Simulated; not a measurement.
# AlSiH2 (quartet): one geometry, many settings at distance Si1–Al2 = 8.300 Å

Aim: run AlSiH2 (quartet) at one geometry under a spread of methods and options, and see what each costs and gives.

Method: the settings change from run to run; program: unnamed code, Gaussian basis.

36 further runs of the same task are left out: 14 for a known fault of the program, 14 that didn't finish, 8 set aside as unsound or not needed.

## 1. What is computed

The geometry derives from a PBE0/def2-TZVP stationary point (not a proven minimum). One bond is set to the value named and the two fragments are kept rigid.

4 atoms, charge 0, spin multiplicity 4.

Atoms are counted from 1 here; the program's logs count them from 0.

Bond lengths: Al2–H3 1.583 Å, Al2–H4 1.583 Å. Angles: H3–Al2–H4 125.2°.

## 2. NEVPT4(SD)(7,5)/STO-3G

Input file in.yaml:

```yaml
crystal:
  periodic: [false, false, false]
  atoms:
    - {symbol: Si, position_ang: [0.000000, 0.000000, 6.589325]}
    - {symbol: Al, position_ang: [0.000000, 0.000000, -1.710675]}
    - {symbol: H, position_ang: [0.000000, 1.405470, -2.439325]}
    - {symbol: H, position_ang: [0.000000, -1.405470, -2.439325]}
basis:
  gaussian: {orbitals: STO-3G}
magnetization: {spin_polarized: false, initial_magnetization: 3}
correlation: {method: fic_nevpt4_sd, electrons: valence, active_space: {window: {electrons: 7, orbitals: 5}}}
scf: {lower_state_search: off}
```

The run is started by

```
$ dft run in.yaml --threads 1 --pin off --events-out ev --progress --plain --max-ram 2393MiB
```

Standard output:

```text
Functional definition: HF
  name "HF"
  cite "Fock, Z. Phys. 61, 126 (1930) doi:10.1007/BF01340294"
  parent pbe
  exchange = exact_x
  correlation = 0
these checks for a lower state are left out or cut short: stability, starts, cluster_reference, orbital_swaps, neighbouring_geometries, increment
204 factors; integrals over basis functions are off by at most 1.3e-5 eV
mean field evaluation 1: about -14299.5787 eV, gradient 9.1e0 eV
mean field evaluation 2: about -14299.5833 eV, gradient 9.1e0 eV
mean field evaluation 4: about -14300.5188 eV, gradient 7.7e-1 eV
mean field evaluation 8: about -14300.5309 eV, gradient 2.2e-6 eV
mean field -14300.53094971 eV, -525.5348191538 hartree, gradient 2.1e-6 eV, S^2 3.750000; 0 other end points of the search recorded, 0 dependent functions left out
reference -14300.53094971 eV, -525.5348191538 hartree; 16, 13 occupied and 4, 7 virtual orbitals, 204 factors
state -14300.53095912 eV, -525.5348194996 hartree
state -14300.53095912 eV, -525.5348194996 hartree; corrected -14301.80829118 eV, -525.5817605869 hartree
WARN: 2 active orbitals are nearly empty or full. The corrections depend on them more than the energy does, and are more stable in an active space without them
Total energy: -14301.80829118 eV, -525.5817605869 hartree
Checks for a lower state left out: stability, starts, cluster_reference, orbital_swaps, neighbouring_geometries, increment
```

It took 0.33 s on 1 thread of Intel Xeon 6975P-C, shared host.

From the report: 6 determinants; active occupations 2.00, 2.00, 1.00, 1.00, 1.00. 

## 3. MP2 on UHF/cc-pVDZ

Input file in.yaml:

```yaml
crystal:
  periodic: [false, false, false]
  atoms:
    - {symbol: Si, position_ang: [0.000000, 0.000000, 6.589325]}
    - {symbol: Al, position_ang: [0.000000, 0.000000, -1.710675]}
    - {symbol: H, position_ang: [0.000000, 1.405470, -2.439325]}
    - {symbol: H, position_ang: [0.000000, -1.405470, -2.439325]}
basis:
  gaussian: {orbitals: cc-pVDZ}
magnetization: {spin_polarized: true, initial_magnetization: 3}
correlation: {method: mp2, electrons: outside_noble_gas}
output: {forces: true}
```

Launched as before.

Standard output, cut to the lines that bear on the results:

```text
Functional definition: HF
  name "HF"
  cite "Fock, Z. Phys. 61, 126 (1930) doi:10.1007/BF01340294"
  parent pbe
[...]
451 factors; integrals over basis functions are off by at most 1.0e-3 eV
[...]
mean field -14473.05963358 eV, -531.8751313420 hartree, gradient 6.5e-11 eV, S^2 3.763993; 12 other end points of the search recorded, 0 dependent functions left out
10 core orbitals not correlated: weight in the atoms' cores, before any rotation towards them, 1.000 or more for the frozen orbitals, at most 0.000 for the correlated occupied ones
reference -14473.05963358 eV, -531.8751313420 hartree; 6, 3 occupied and 30, 33 virtual orbitals, 451 factors
second order -2.74172675 eV of doubles, -0.00000000 eV of singles
[...]
Total energy: -14475.80136033 eV, -531.9758879415 hartree
Atom 0 at     0.000000     0.000000     6.589325 Å, force     0.000000     0.000000    -0.000918 eV/Å
Atom 1 at     0.000000     0.000000    -1.710675 Å, force    -0.000000    -0.000000     0.486962 eV/Å
Atom 2 at     0.000000     1.405470    -2.439325 Å, force     0.000000     0.055738    -0.243022 eV/Å
Atom 3 at     0.000000    -1.405470    -2.439325 Å, force    -0.000000    -0.055738    -0.243022 eV/Å
Dipole moment:    -0.000000     0.000000     0.036695 e Å
```

Wall time 1.1 s (1 thread of Intel Xeon 6975P-C, shared host).

From the report: ⟨S²⟩ of the determinant 3.764 (pure quartet: 3.75).

## 4. CASSCF(5,4)/def2-SVP

in.yaml: that of step 3 with these lines changed.

```diff
@@ -8,5 +8,4 @@
 basis:
-  gaussian: {orbitals: cc-pVDZ}
-magnetization: {spin_polarized: true, initial_magnetization: 3}
-correlation: {method: mp2, electrons: outside_noble_gas}
-output: {forces: true}
+  gaussian: {orbitals: def2-SVP}
+magnetization: {spin_polarized: false, initial_magnetization: 3}
+correlation: {active_space: {window: {electrons: 5, orbitals: 4}}}
```

The command is unchanged.

Standard output, cut to the lines that bear on the results:

```text
Functional definition: HF
  name "HF"
  cite "Fock, Z. Phys. 61, 126 (1930) doi:10.1007/BF01340294"
  parent pbe
[...]
430 factors; integrals over basis functions are off by at most 8.3e-4 eV
[...]
mean field -14468.16267058 eV, -531.6951712711 hartree, gradient 5.5e-6 eV, S^2 3.750000; 13 other end points of the search recorded, 0 dependent functions left out
reference -14468.16267058 eV, -531.6951712711 hartree; 16, 13 occupied and 30, 33 virtual orbitals, 430 factors
state -14468.16267058 eV, -531.6951712711 hartree
Total energy: -14468.16267058 eV, -531.6951712711 hartree
```

Wall time 3.2 s (1 thread of Intel Xeon 6975P-C, shared host).

From the report: 4 determinants; active occupations 2.00, 1.00, 1.00, 1.00. With so small a space the active step adds no correlation: the energy is the mean field's.

## 5. BCCD on ROHF/cc-pVDZ

in.yaml: that of step 4 with these lines changed.

```diff
@@ -8,4 +8,5 @@
 basis:
-  gaussian: {orbitals: def2-SVP}
+  gaussian: {orbitals: cc-pVDZ}
 magnetization: {spin_polarized: false, initial_magnetization: 3}
-correlation: {active_space: {window: {electrons: 5, orbitals: 4}}}
+correlation: {method: bccd, electrons: valence}
+output: {forces: true}
```

Same command.

Standard output, cut to the lines that bear on the results:

```text
Functional definition: HF
  name "HF"
  cite "Fock, Z. Phys. 61, 126 (1930) doi:10.1007/BF01340294"
  parent pbe
[...]
451 factors; integrals over basis functions are off by at most 1.0e-3 eV
[...]
mean field -14472.93748600 eV, -531.8706425013 hartree, gradient 7.5e-12 eV, S^2 3.750000; 16 other end points of the search recorded, 0 dependent functions left out
[...]
determinant -14472.93748600 eV, -531.8706425013 hartree, with singles and doubles -14476.84201527 eV, -532.0141313053 hartree
determinant -14472.93637984 eV, -531.8706018506 hartree, with singles and doubles -14476.84087085 eV, -532.0140892485 hartree
determinant -14472.93582210 eV, -531.8705813540 hartree, with singles and doubles -14476.84039344 eV, -532.0140717041 hartree
determinant -14471.07988506 eV, -531.8023769258 hartree, with singles and doubles -14475.27619240 eV, -531.9565883763 hartree
[...]
10 core orbitals not correlated: weight in the atoms' cores, before any rotation towards them, 1.000 or more for the frozen orbitals, at most 0.000 for the correlated occupied ones
reference -14472.93748600 eV, -531.8706425013 hartree; 6, 3 occupied and 30, 33 virtual orbitals, 451 factors
second order -2.77802249 eV of doubles, -0.07375792 eV of singles
cycle   1  -3.90769651 eV  change   -2.9e-3 eV  update   2.6e-3
[...]
cycle   5  -3.90582655 eV  change  -1.2e-10 eV  update  8.3e-10
[...]
Total energy: -14476.84331256 eV, -532.0141789797 hartree
Atom 0 at     0.000000     0.000000     6.589325 Å, force    -0.000000     0.000000    -0.000891 eV/Å
Atom 1 at     0.000000     0.000000    -1.710675 Å, force     0.000000    -0.000000     0.531194 eV/Å
Atom 2 at     0.000000     1.405470    -2.439325 Å, force    -0.000000     0.121051    -0.265152 eV/Å
Atom 3 at     0.000000    -1.405470    -2.439325 Å, force    -0.000000    -0.121051    -0.265152 eV/Å
Dipole moment:    -0.000000     0.000000     0.029174 e Å
```

Wall time 5.5 s (1 thread of Intel Xeon 6975P-C, shared host).

From the report: correlation -3.9058 eV; largest double amplitude 0.11.

## 6. MP2 on ROHF/STO-3G

in.yaml: that of step 5 with these lines changed.

```diff
@@ -8,5 +8,6 @@
 basis:
-  gaussian: {orbitals: cc-pVDZ}
+  gaussian: {orbitals: STO-3G}
 magnetization: {spin_polarized: false, initial_magnetization: 3}
-correlation: {method: bccd, electrons: valence}
-output: {forces: true}
+hamiltonian: {pseudopotentials: {relativity: scalar}}
+correlation: {method: mp2, electrons: all}
+accuracy: high
```

The command is unchanged.

Standard output, cut to the lines that bear on the results:

```text
Functional definition: HF
  name "HF"
  cite "Fock, Z. Phys. 61, 126 (1930) doi:10.1007/BF01340294"
  parent pbe
[...]
289 factors; integrals over basis functions are off by at most 1.4e-8 eV
[...]
mean field -14322.31879443 eV, -526.3355076791 hartree, gradient 5.9e-8 eV, S^2 3.750000; 12 other end points of the search recorded, 0 dependent functions left out
[...]
reference -14322.31879443 eV, -526.3355076791 hartree; 16, 13 occupied and 4, 7 virtual orbitals, 289 factors
second order -1.08394385 eV of doubles, -0.00910916 eV of singles
Total energy: -14323.41184745 eV, -526.3756766365 hartree
Relativity: scalar
```

Wall time 0.48 s (1 thread of Intel Xeon 6975P-C, shared host).

## 7. BCCD(T) on ROHF/6-31++G**

in.yaml: that of step 6 with these lines changed.

```diff
@@ -8,6 +8,6 @@
 basis:
-  gaussian: {orbitals: STO-3G}
+  gaussian: {orbitals: "6-31++G**"}
 magnetization: {spin_polarized: false, initial_magnetization: 3}
-hamiltonian: {pseudopotentials: {relativity: scalar}}
-correlation: {method: mp2, electrons: all}
+correlation: {method: bccd_t, electrons: valence}
 accuracy: high
+scf: {lower_state_search: off}
```

The command is unchanged.

Standard output, cut to the lines that bear on the results:

```text
Functional definition: HF
  name "HF"
  cite "Fock, Z. Phys. 61, 126 (1930) doi:10.1007/BF01340294"
  parent pbe
[...]
950 factors; integrals over basis functions are off by at most 7.5e-9 eV
[...]
mean field -14472.12116276 eV, -531.8406431753 hartree, gradient 2.3e-8 eV, S^2 3.750000; 0 other end points of the search recorded, 0 dependent functions left out
10 core orbitals not correlated: weight in the atoms' cores, before any rotation towards them, 1.000 or more for the frozen orbitals, at most 0.000 for the correlated occupied ones
reference -14472.12116276 eV, -531.8406431753 hartree; 6, 3 occupied and 42, 45 virtual orbitals, 950 factors
second order -2.55706790 eV of doubles, -0.05851208 eV of singles
cycle   1  -3.24047754 eV  change   -6.2e-1 eV  update   6.8e-2
[...]
cycle  21  -3.51012660 eV  change  -3.2e-10 eV  update  8.0e-10
perturbative correction -0.05263616 eV, -0.0019343434 hartree
Total energy: -14475.68392552 eV, -531.9715722919 hartree
Checks for a lower state left out: stability, starts, cluster_reference, orbital_swaps, neighbouring_geometries, increment
```

It took 2.6 s on 1 thread of Intel Xeon 6975P-C, shared host; peak memory 0.28 GiB.

From the report: correlation -3.5628 eV; largest double amplitude 0.08.

## 8. MP2 on ROHF/cc-pVDZ

in.yaml: that of step 7 with these lines changed.

```diff
@@ -8,6 +8,5 @@
 basis:
-  gaussian: {orbitals: "6-31++G**"}
+  gaussian: {orbitals: cc-pVDZ, point_charges: [{charge: -0.50, position_ang: [4.114, 0.455, 0.156]}]}
 magnetization: {spin_polarized: false, initial_magnetization: 3}
-correlation: {method: bccd_t, electrons: valence}
-accuracy: high
-scf: {lower_state_search: off}
+correlation: {method: mp2, electrons: valence}
+output: {forces: true}
```

Launched as before.

Standard output, cut to the lines that bear on the results:

```text
Functional definition: HF
  name "HF"
  cite "Fock, Z. Phys. 61, 126 (1930) doi:10.1007/BF01340294"
  parent pbe
[...]
451 factors; integrals over basis functions are off by at most 1.0e-3 eV
[...]
mean field -14473.05691789 eV, -531.8750315422 hartree, gradient 3.0e-6 eV, S^2 3.750000; 8 other end points of the search recorded, 0 dependent functions left out
[...]
10 core orbitals not correlated: weight in the atoms' cores, before any rotation towards them, 1.000 or more for the frozen orbitals, at most 0.000 for the correlated occupied ones
reference -14473.05691789 eV, -531.8750315422 hartree; 6, 3 occupied and 30, 33 virtual orbitals, 451 factors
second order -2.77315104 eV of doubles, -0.07328115 eV of singles
[...]
Total energy: -14475.90335008 eV, -531.9796359959 hartree
Atom 0 at     0.000000     0.000000     6.589325 Å, force     0.003220     0.000382    -0.005693 eV/Å
Atom 1 at     0.000000     0.000000    -1.710675 Å, force    -0.054092     0.030054     0.621999 eV/Å
Atom 2 at     0.000000     1.405470    -2.439325 Å, force     0.046782     0.053786    -0.284005 eV/Å
Atom 3 at     0.000000    -1.405470    -2.439325 Å, force     0.063117    -0.072114    -0.292550 eV/Å
Dipole moment:     0.135089     0.012341     0.057984 e Å
```

Run time: 1.5 s. Hardware: 1 thread of Intel Xeon 6975P-C, shared host.

## 9. MRCISD+Q(11,8)/STO-3G

Input file in.yaml:

```yaml
crystal:
  periodic: [false, false, false]
  atoms:
    - {symbol: Si, position_ang: [0.000000, 0.000000, 6.589325]}
    - {symbol: Al, position_ang: [0.000000, 0.000000, -1.710675]}
    - {symbol: H, position_ang: [0.000000, 1.405470, -2.439325]}
    - {symbol: H, position_ang: [0.000000, -1.405470, -2.439325]}
basis:
  gaussian: {orbitals: STO-3G, fitting: {mean_field: def2-universal-jkfit}}
magnetization: {spin_polarized: false, initial_magnetization: 3}
correlation: {method: fic_mrcisd_q, electrons: all, active_space: {window: {electrons: 11, orbitals: 8}}}
scf: {lower_state_search: full}
```

Launched as before.

Standard output, cut to the lines that bear on the results:

```text
Functional definition: HF
  name "HF"
  cite "Fock, Z. Phys. 61, 126 (1930) doi:10.1007/BF01340294"
  parent pbe
[...]
292 factors; integrals over basis functions are off by at most 7.5e-3 eV
[...]
mean field -14300.54621043 eV, -525.5353799751 hartree, gradient 5.8e-7 eV, S^2 3.750000; 17 other end points of the search recorded, 0 dependent functions left out
reference -14300.54621043 eV, -525.5353799751 hartree; 16, 13 occupied and 4, 7 virtual orbitals, 292 factors
state -14301.03512907 eV, -525.5533474035 hartree
contracted CI cycle   1: correlation 0.00000000 eV, 0.0000000000 hartree, residual 8.03e0 eV
contracted CI cycle   2: correlation -1.02628487 eV, -0.0377152733 hartree, residual 3.37e0 eV
contracted CI cycle   3: correlation -1.11931736 eV, -0.0411341541 hartree, residual 6.85e-1 eV
contracted CI cycle   4: correlation -1.12397518 eV, -0.0413053260 hartree, residual 2.19e-1 eV
contracted CI cycle   5: correlation -1.12442858 eV, -0.0413219882 hartree, residual 8.01e-2 eV
[...]
contracted CI cycle   3: correlation -1.20716996 eV, -0.0443626779 hartree, residual 4.62e-1 eV
contracted CI cycle   4: correlation -1.21159368 eV, -0.0445252466 hartree, residual 1.26e-1 eV
contracted CI cycle   5: correlation -1.21207400 eV, -0.0445428979 hartree, residual 4.11e-2 eV
contracted CI cycle   6: correlation -1.21210725 eV, -0.0445441199 hartree, residual 1.50e-2 eV
contracted CI cycle   7: correlation -1.21211018 eV, -0.0445442276 hartree, residual 2.97e-3 eV
contracted CI cycle   8: correlation -1.21211030 eV, -0.0445442318 hartree, residual 9.18e-4 eV
state -14300.95087378 eV, -525.5502510789 hartree; corrected -14302.20732153 eV, -525.5964246819 hartree
state -14300.95087378 eV, -525.5502510789 hartree; corrected -14302.20732153 eV, -525.5964246819 hartree
WARN: 2 active orbitals are nearly empty or full. The corrections depend on them more than the energy does, and are more stable in an active space without them
WARN: the results are in doubt because another end's mean lies 0.084 eV lower, and its corrected mean 0.006 eV higher
Total energy: -14302.20732153 eV, -525.5964246819 hartree
In doubt: another end's mean lies 0.084 eV lower, and its corrected mean 0.006 eV higher
```

It took 6.5 s on 1 thread of Intel Xeon 6975P-C, shared host.

From the report: 140 determinants; active occupations 2.00, 2.00, 2.00, 1.97, 1.00, 1.00, 1.00, 0.03. Mind the lines of doubt at the end of the log.

## 10. BCCD on ROHF/6-31G

Input file in.yaml:

```yaml
crystal:
  periodic: [false, false, false]
  atoms:
    - {symbol: Si, position_ang: [0.000000, 0.000000, 6.589325]}
    - {symbol: Al, position_ang: [0.000000, 0.000000, -1.710675]}
    - {symbol: H, position_ang: [0.000000, 1.405470, -2.439325]}
    - {symbol: H, position_ang: [0.000000, -1.405470, -2.439325]}
basis:
  gaussian: {orbitals: 6-31G}
magnetization: {spin_polarized: false, initial_magnetization: 3}
correlation: {method: bccd, electrons: outside_noble_gas}
scf: {lower_state_search: off}
```

The command is unchanged.

Standard output, cut to the lines that bear on the results:

```text
Functional definition: HF
  name "HF"
  cite "Fock, Z. Phys. 61, 126 (1930) doi:10.1007/BF01340294"
  parent pbe
[...]
342 factors; integrals over basis functions are off by at most 1.5e-4 eV
[...]
mean field -14471.45849176 eV, -531.8162904652 hartree, gradient 2.4e-6 eV, S^2 3.750000; 0 other end points of the search recorded, 0 dependent functions left out
10 core orbitals not correlated: weight in the atoms' cores, before any rotation towards them, 1.000 or more for the frozen orbitals, at most 0.000 for the correlated occupied ones
reference -14471.45849176 eV, -531.8162904652 hartree; 6, 3 occupied and 14, 17 virtual orbitals, 342 factors
second order -1.21012019 eV of doubles, -0.00464358 eV of singles
cycle   1  -1.60504891 eV  change   -3.9e-1 eV  update   6.1e-2
[...]
cycle   9  -1.83891561 eV  change   -1.0e-5 eV  update   7.7e-6
Total energy: -14473.29740737 eV, -531.8838693673 hartree
Checks for a lower state left out: stability, starts, cluster_reference, orbital_swaps, neighbouring_geometries, increment
```

Wall time 0.3 s (1 thread of Intel Xeon 6975P-C, shared host).

From the report: correlation -1.8389 eV; largest double amplitude 0.11.

## 11. The runs in one table

Where basis and cores are those of an earlier UCCSDT(Q)/cc-pVDZ run (-14476.9269 eV), and the state is the same kind, the miss against it is given. † marks a result that the program doubts.

```tsv
level	correlated	functions	energy (eV)	from UCCSDT(Q) (meV)	time
NEVPT4(SD)(7,5)/STO-3G †	valence	20	-14301.8083		0.33 s
MP2 on UHF/cc-pVDZ	outside noble gas	46	-14475.8014	1125.5	1.1 s
CASSCF(5,4)/def2-SVP		46	-14468.1627		3.2 s
BCCD on ROHF/cc-pVDZ	valence	46	-14476.8433	83.6	5.5 s
MP2 on ROHF/STO-3G (relativity set)	all	20	-14323.4118		0.48 s
BCCD(T) on ROHF/6-31++G**	valence	58	-14475.6839		2.6 s
MP2 on ROHF/cc-pVDZ (beside a point charge)	valence	46	-14475.9034		1.5 s
MRCISD+Q(11,8)/STO-3G †	all	20	-14302.2073		6.5 s
BCCD on ROHF/6-31G	outside noble gas	30	-14473.2974		0.3 s
```

## 12. What came out

```
quantity                           value
    runs                               9
quickest       BCCD on ROHF/6-31G, 0.3 s
 slowest  MRCISD+Q(11,8)/STO-3G †, 6.5 s
```

What this shows: Total energies in different bases, with other cores or another treatment of relativity can't be set against each other. MRCISD+Q(11,8)/STO-3G † took 22 times as long as BCCD on ROHF/6-31G; the jobs differ in more than the method. Among the correlated runs with a miss given, it spans +84 to +1126 meV.
